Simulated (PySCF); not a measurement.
Rock-salt LiH: MP2 at its full settings (a composite over k meshes and Gaussian bases of correlation-consistent form, with GTH pseudopotentials and an all-electron correction) and at cheaper ones (one small basis, on a 4×4×4 k mesh unless marked 2×2×2), in a cell of 2 atoms.

```
level and setting                    lattice constant a (Å)  bulk modulus (GPa)
-----------------------------------  ----------------------  ------------------
MP2 (PySCF)                                           4.009                37.7
MP2/GTH-DZVP (PySCF)                                  3.964                40.1
MP2/GTH-DZVP (2×2×2 k mesh) (PySCF)                   4.122                34.2
MP2/GTH-SZV (PySCF)                                   4.032                43.1
MP2/GTH-SZV (2×2×2 k mesh) (PySCF)                    4.004                48.5
MP2/STO-3G (PySCF)                                    3.912                51.1
MP2/STO-3G (2×2×2 k mesh) (PySCF)                     4.024                   ?
```

### Question
Estimate the withheld entries.

### Answer

- MP2/STO-3G (2×2×2 k mesh) (PySCF), bulk modulus (GPa): 42.2

Largest shifts from the full settings: lattice constant a +2.82 % (MP2/GTH-DZVP (2×2×2 k mesh)), against a difference of +0.75 % of the full result from the reference 3.979 Å (measured, static lattice: zero-point anharmonic expansion removed; as tabulated in Mejia-Rodriguez and Trickey (2018), arXiv:1807.09216); bulk modulus +36 % (MP2/STO-3G), against a difference of -6.0 % of the full result from the reference 40.1 GPa (measured, 0 K value with the zero-point phonon effect removed; as tabulated in Mejia-Rodriguez and Trickey (2018), arXiv:1807.09216).

The full settings aren't shown to be converged themselves.

Run with cheap settings on purpose, which may leave them unconverged: MP2/GTH-DZVP, MP2/GTH-DZVP (2×2×2 k mesh), MP2/GTH-SZV, MP2/GTH-SZV (2×2×2 k mesh), MP2/STO-3G, MP2/STO-3G (2×2×2 k mesh).
